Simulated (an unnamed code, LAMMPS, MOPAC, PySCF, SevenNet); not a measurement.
**How well does each level of theory give the equilibrium lattice constant a of diamond-structure Si?**

Reference value: 5.421 Å (measured, static lattice: zero-point anharmonic expansion removed; as tabulated in Mejia-Rodriguez and Trickey (2018), arXiv:1807.09216).

```tsv
level (code)	value (Å)	error (%)
Tersoff Si.tersoff (LAMMPS)	5.431	+0.18
PM7 semi-empirical Hartree-Fock (MOPAC)	5.267	-2.84
SevenNet-0	5.463	+0.77
LDA (unnamed code)	5.402	-0.35
PBE (unnamed code)	5.470	+0.90
PBEsol-D3(BJ) (unnamed code)	5.396	-0.46
r²SCAN (unnamed code)	5.444	+0.42
r²SCAN+rVV10 (unnamed code)	5.436	+0.28
r²SCAN0 (unnamed code)	5.426	+0.09
Hartree–Fock (unnamed code)	5.506	+1.57
MP2 (PySCF)	5.389 ± 0.02	-0.59
CCSD(T) (PySCF)	5.419 ± 0.02	-0.04
```

Once the reference is moved by up to 0.11 % (a margin picked here for doubts on the reference and the settings) and values within 0.10 % count as equal, the nearest can be CCSD(T) (-0.04 %), r²SCAN0 (+0.09 %) or Tersoff Si.tersoff (+0.18 %). Of all the levels in the table, PM7 semi-empirical Hartree-Fock (MOPAC) (-2.84 %) misses by most. Within 2 %: Tersoff Si.tersoff, SevenNet-0, LDA, PBE, PBEsol-D3(BJ), r²SCAN, r²SCAN+rVV10, r²SCAN0, Hartree–Fock, MP2, CCSD(T).

A ± on a computed value is a rough bar: the spread of its extrapolation, a floor set from checks against published values, or a statistical error. PM7 semi-empirical Hartree-Fock (MOPAC): the method was fitted mainly to molecules. PM7 semi-empirical Hartree-Fock (MOPAC): the run uses a supercell at the zone centre in place of a k mesh. Cutoffs and k meshes differ between the levels. The unnamed code's density-functional and Hartree–Fock values are scalar-relativistic unless marked +SOC, with PAW data made under PBE.

Empirical potentials (Tersoff Si.tersoff) are fitted to chosen data: where that held the value shown, agreement is built in, and what lay outside the fit can be far off. Machine-learned potentials (SevenNet-0) are trained on DFT data: a solid inside that data is no test of them.

Differences are worked out from the printed values.

The unnamed code is an electronic-structure program.
